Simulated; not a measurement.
Born effective charge (magnitude) of some rock-salt solids

Method: PBEsol (plane waves, PAW). References are measured values at room or unstated temperature, uncorrected, so that the deviations hold thermal and zero-point effects besides the level's error.

Values in e.

| solid | reference | PBEsol | deviation (%) |
|---|---|---|---|
| rock-salt BaO | 2.69 (2.69–2.97) | 2.78 | +3.3 |
| rock-salt SrO | 2.47 (2.34–2.47) | 2.46 | -0.4 |
| rock-salt NaCl | 1.1 | 1.09 | -0.9 |
| rock-salt CaO | 2.26 | 2.36 | +4.4 |
| rock-salt NaF | 1.02 | 1.01 | -1.0 |
| rock-salt MgO | 1.96 (1.96–2.02) | 1.98 | +1.0 |
| rock-salt LiCl | 1.23† | 1.17 | -4.9 |
| rock-salt LiF | 1.04† | 1.05 | +1.0 |

Over these 8 solids the mean deviation is +0.3 %, the mean absolute deviation 2.1 % (median 1.0 %), and the worst case rock-salt LiCl at -4.9 % (its reference is marked and can be at fault), while the 6 unmarked rows have a mean absolute deviation of 1.8 %; the value is above the reference in 4 of 8 cases.

Spin–orbit coupling is left out, also for the solids with elements from indium on (rock-salt BaO); its size isn't shown.

† marks references with one source in our tables, § those from which another value on file, of any temperature, differs by over 15 %.

Brackets give the range of our sources, which can hold other temperatures.

Differences are worked out from the printed values.

Each level is taken at its own relaxed cell. The program's density-functional and Hartree–Fock values are scalar-relativistic unless marked +SOC, with PAW data made under PBE.

Not in this set, of the rock-salt solids with a reference value in our tables and a result at some level: 1 for sources at odds (rock-salt LiH). These can be a level's worst cases. Values held back for tests aren't counted. Layered and molecular crystals are counted apart.

References as tabulated in Posternak et al. (1997), arXiv:cond-mat/9702086; arXiv:2311.05107; Shukla (2000), arXiv:cond-mat/0002285.
